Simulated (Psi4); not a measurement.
# B3LYP/6-31G(d) (spherical functions) run of C3H6O (acetone)

Aim: the energy change on altering one bond length of C3H6O (acetone) at B3LYP/6-31G* (spherical functions), from 2 runs. 

The calculation is run with Psi4 1.11.

2 further runs of the same task are left out: 2 set aside as unsound or not needed.

**Measured values to compare with.**

From NIST CCCBDB, for the gas: dipole moment 2.88 D.

The results are compared with them further down.

## (1) The structure to begin with

C3H6O has 10 atoms, charge 0, and is taken as a singlet. As SMILES, `CC(C)=O`. Geometry: relaxed at PBE0-D4/def2-TZVP.

Bond lengths: C1–C2 1.506 Å, C2–C3 1.506 Å, C2–O4 1.206 Å, C1–H5 1.093 Å, C1–H6 1.094 Å, C1–H7 1.088 Å, C3–H8 1.094 Å, C3–H9 1.088 Å, C3–H10 1.093 Å. Some angles: C1–C2–C3 116.4°, C1–C2–O4 121.8°, C3–C2–O4 121.8°, C2–C1–H5 110.6°, C2–C1–H6 109.7°, C2–C1–H7 110.1°, C2–C3–H8 109.7°, C2–C3–H9 110.1°, C2–C3–H10 110.6°, H5–C1–H6 106.8°.

## (2) Energy and forces at B3LYP/6-31G(d) (spherical functions)

Input file c3h6o.inp:

```
memory 1600 mb

molecule geom {
  0 1
  C     -1.44280590     1.59436193    -1.14422917
  C      0.94108361     0.08825021    -0.75702429
  C      0.99229519    -1.63688077     1.50630069
  O      2.71175699     0.25473508    -2.18093292
  H     -3.09404858     0.35243392    -1.15518958
  H     -1.69791892     2.91169001     0.42896783
  H     -1.33754815     2.64448274    -2.90942234
  H     -0.44200694    -3.11067817     1.29181678
  H      2.84725035    -2.50502095     1.69281666
  H      0.52175338    -0.59337400     3.22651839
  units au
  symmetry c1
  no_reorient
  no_com
}

set globals {
  basis 6-31G*
  puream true
  e_convergence 1e-09
  d_convergence 1e-08
  scf_type pk
  dft_radial_points 99
  dft_spherical_points 590
}

energy_value, wavefunction = gradient("b3lyp", return_wfn=True)
oeprop(wavefunction, "DIPOLE", "QUADRUPOLE", "WIBERG_LOWDIN_INDICES")
print_variables()
```

The run is started by

```bash
$ psi4 c3h6o.inp c3h6o.out -n 1
```

c3h6o.out:

```text
[...]
  Running in c1 symmetry.
[...]
  Nuclear repulsion =  119.918713671535613
[...]
  Multiplicity = 1
[...]
  Nalpha       = 16
  Nbeta        = 16
[...]
    Number of basis functions: 68
[...]
   @RKS iter   1:  -192.84464063744477   -3.17430e-01   1.16910e-02 ADIIS/DIIS
[...]
   @RKS iter  11:  -193.15159336921974   -7.38964e-13   2.76501e-09 DIIS
[...]
    Orbital Energies [Eh]
    ---------------------
    Doubly Occupied:
       1A    -19.129944     2A    -10.269541     3A    -10.179948
       4A    -10.179910     5A     -1.040032     6A     -0.770714
       7A     -0.711344     8A     -0.530100     9A     -0.460959
      10A     -0.459783    11A     -0.449310    12A     -0.404247
      13A     -0.393353    14A     -0.379297    15A     -0.347604
      16A     -0.242788
[...]
  @RKS Final Energy:  -193.15159336921974
   => Energetics <=
    Nuclear Repulsion Energy =            119.9187136715356132
    One-Electron Energy =                -498.4649022663896858
    Two-Electron Energy =                 207.3471335467533549
    DFT Exchange-Correlation Energy =     -21.9525383211190110
    Empirical Dispersion Energy =           0.0000000000000000
    VV10 Nonlocal Energy =                  0.0000000000000000
    Total Energy =                       -193.1515933692197393
[...]
  -Total Gradient:
     Atom            X                  Y                   Z
    ------   -----------------  -----------------  -----------------
       1        0.004288573543    -0.002268649022    -0.000102797828
       2        0.006840260593     0.000647992691    -0.005511289416
       3        0.000773804464     0.002702894994    -0.003953830585
       4       -0.015290590173    -0.001432883387     0.012296649382
       5        0.002590909595     0.000845148229     0.000410931200
       6        0.001005552526    -0.002075119893    -0.001465045739
       7        0.000174540093    -0.001267526157     0.001927400617
       8        0.001395128476     0.002303508895    -0.000471763773
       9       -0.002012263057     0.001115376584    -0.000465743525
      10        0.000235329416    -0.000570627045    -0.002665504801
[...]
 Multipole Moments:
 ------------------------------------------------------------------------------------
     Multipole            Electronic (a.u.)      Nuclear  (a.u.)        Total (a.u.)
 ------------------------------------------------------------------------------------
 L = 1.  Multiply by 2.5417464519 to convert [e a0] to [Debye]
 Dipole X            :        -22.2869837           21.4349745           -0.8520093
 Dipole Y            :         -2.0917305            2.0118024           -0.0799281
 Dipole Z            :         17.9269926          -17.2416722            0.6853204
 Magnitude           :                                                    1.0963450
 L = 2.  Multiply by 1.3450342976 to convert [e a0^2] to [Debye ang]
 Quadrupole XX       :       -126.1169521          105.3604012          -20.7565509
 Quadrupole XY       :         32.7965124          -33.1616598           -0.3651475
[...]
```

It took 17 s on 1 thread of Intel Xeon Platinum 8488C (Sapphire Rapids), shared host; peak memory 1.3 GiB.

## (3) The distorted shape, same level

Input file c3h6o.inp:

```
memory 1600 MB

molecule geom {
  C
  C 1 R2
  C 2 R3 1 A3
  O 2 R4 3 A4 1 D4
  H 1 R5 2 A5 4 D5
  H 1 R6 5 A6 2 D6
  H 1 R7 5 A7 6 D7
  H 3 R8 2 A8 4 D8
  H 3 R9 8 A9 2 D9
  H 3 R10 9 A10 8 D10

  R2 = 1.958001
  R3 = 1.506189
  A3 = 116.3572
  R4 = 1.205609
  A4 = 121.82283
  D4 = 179.99154
  R5 = 1.093376
  A5 = 110.61036
  D5 = 126.77407
  R6 = 1.09418
  A6 = 106.7608
  D6 = -119.29019
  R7 = 1.088323
  A7 = 110.0755
  D7 = -118.78294
  R8 = 1.09417
  A8 = 109.69708
  D8 = -115.83878
  R9 = 1.088269
  A9 = 109.524
  D9 = -120.98692
  R10 = 1.093422
  A10 = 110.06509
  D10 = 117.08016
  units angstrom
  symmetry c1
  no_reorient
  no_com
}

set {
  basis 6-31G*
  puream true
  e_convergence 1e-09
  d_convergence 1e-08
  scf_type pk
  dft_radial_points 99
  dft_spherical_points 590
}

E, wfn = gradient("b3lyp", return_wfn=True)
oeprop(wfn, "MULLIKEN_CHARGES", "QUADRUPOLE", "LOWDIN_CHARGES", title="B3LYP")
```

The run is started by

```bash
$ psi4 -i c3h6o.inp -o c3h6o.out -n 1
```

c3h6o.out (excerpt; [...] marks lines left out):

```text
[...]
  Running in c1 symmetry.
[...]
  Nuclear repulsion =  112.315749297168864
[...]
  Multiplicity = 1
[...]
  Nalpha       = 16
  Nbeta        = 16
[...]
    Number of basis functions: 68
[...]
   @RKS iter   1:  -192.81037149045881   -6.32512e-01   1.16286e-02 ADIIS/DIIS
[...]
   @RKS iter  11:  -193.10863947464779   -4.40536e-12   8.14934e-09 DIIS
[...]
  @RKS Final Energy:  -193.10863947464779
   => Energetics <=
    Nuclear Repulsion Energy =            112.3157492971688640
    One-Electron Energy =                -483.2250697495504710
    Two-Electron Energy =                 199.6424768489297321
    DFT Exchange-Correlation Energy =     -21.8417958711958882
    Empirical Dispersion Energy =           0.0000000000000000
    VV10 Nonlocal Energy =                  0.0000000000000000
    Total Energy =                       -193.1086394746477879
[...]
  -Total Gradient:
     Atom            X                  Y                   Z
    ------   -----------------  -----------------  -----------------
       1        0.001464999710     0.007161612085    -0.051558839386
       2        0.000124472155    -0.015598129546     0.045630837670
       3       -0.000125625182     0.005194804641     0.009779259578
       4       -0.000002109332     0.007842411651     0.017126274947
       5       -0.003651874346    -0.000205320541    -0.006525801673
       6        0.003011826862    -0.000701966859    -0.006653995918
       7       -0.000763640929    -0.003923754168    -0.007218585017
       8       -0.001701521578     0.001013517441     0.000956424739
       9        0.000224068808    -0.001788240190    -0.002578513540
      10        0.001419391676     0.001002304227     0.001040512890
[...]
 Multipole Moments:
[...]
  Mulliken Charges: (a.u.)
   Center  Symbol    Alpha    Beta     Spin     Total
       1     C     3.27527  3.27527  0.00000 -0.55054
       2     C     2.79915  2.79915  0.00000  0.40171
       3     C     3.25954  3.25954  0.00000 -0.51908
       4     O     4.17621  4.17621  0.00000 -0.35241
       5     H     0.42314  0.42314  0.00000  0.15372
       6     H     0.42232  0.42232  0.00000  0.15536
       7     H     0.41416  0.41416  0.00000  0.17168
       8     H     0.41002  0.41002  0.00000  0.17997
       9     H     0.40845  0.40845  0.00000  0.18311
      10     H     0.41176  0.41176  0.00000  0.17649
[...]
```

Run time: 17 s. Hardware: 1 thread of Intel Xeon Platinum 8488C (Sapphire Rapids), shared host; peak memory 1.2 GiB.

## (4) Outcome

Level: B3LYP/6-31G* (spherical functions).

```
                                                         quantity          value
                                        first shape: total energy  -193.15159 Eh
                                       first shape: dipole moment         2.79 D
                                         first shape: HOMO energy       -6.61 eV
                                         first shape: LUMO energy       -0.20 eV
                                       first shape: HOMO–LUMO gap        6.41 eV
                            first shape: largest force on an atom     1.012 eV/Å
                                    distorted shape: total energy  -193.10864 Eh
                                   distorted shape: dipole moment         2.52 D
                                     distorted shape: HOMO energy       -6.54 eV
                                     distorted shape: LUMO energy       -0.40 eV
                                   distorted shape: HOMO–LUMO gap        6.14 eV
                        distorted shape: largest force on an atom     2.678 eV/Å
energy change with the C1–C2 bond stretched from 1.506 to 1.958 Å       1.169 eV
```

**Reading.** With the C1–C2 bond stretched from 1.506 to 1.958 Å the energy rises by 1.17 eV (27 kcal/mol). The first shape isn't relaxed at this level, so the change isn't measured from a minimum. The largest force (first shape) is 1.01 eV/Å: the shape isn't a stationary point for this species at this level. Experiment gives 2.88 D for the dipole moment (NIST CCCBDB), so the computed value is 0.09 D (3 %) too low. Mulliken charges (distorted shape) run from -0.55 on C1 to +0.40 on C2.
